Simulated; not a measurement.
AlNi (CsCl type): measured values beside static-lattice DFT from the program (plane waves, PAW), each functional on its own relaxed cell.

Basis and source of the measured values:
- a, V: static lattice; 0 K; as given in H. Levämäki, M. P. J. Punkkinen, K. Kokko et al., Physical Review B (2014), arXiv:1402.3671
- B₀: room temperature; as given in arXiv:1910.09660
- ΔH_f: room temperature; 298 K; as given in Amanda Wang, Ryan Kingsbury, Matthew McDermott et al., Scientific Reports (2021), doi:10.1038/s41598-021-94550-5

```
quantity        measured  PBEsol  r²SCAN
--------------  --------  ------  ------
a (Å)              2.882   2.862     [?]
V (Å³/atom)        11.97   11.72     [?]
B₀ (GPa)             156     173     [?]
ΔH_f (eV/atom)     -0.64   -0.67     [?]
```

Question: Some entries are withheld; supply them.

Answer: 
- a (Å), r²SCAN: 2.864
- V (Å³/atom), r²SCAN: 11.74
- B₀ (GPa), r²SCAN: 177
- ΔH_f (eV/atom), r²SCAN: -0.68

Errors where the measurement is reduced to the static lattice: a: PBEsol -0.7 %, r²SCAN -0.6 %; V: PBEsol -2.1 %, r²SCAN -1.9 %.

Where the basis is not the static lattice, differences also hold thermal and zero-point effects, which the calculations leave out.

Began spin-polarised and lost the moments: AlNi, CsCl type with PBEsol; AlNi, CsCl type with r²SCAN. All cells were relaxed under the symmetry of their starts (and spin orders); stability against distortions was not tested throughout.

Potentials: the earlier of the program's two PAW sets. The files were generated under PBE; for other functionals the program regenerates the frozen cores, and for LDA and PBEsol the local potential too.

The program is a plane-wave DFT code.

Formation energies count from the lowest solids of the elements computed at the same level, not from gases.
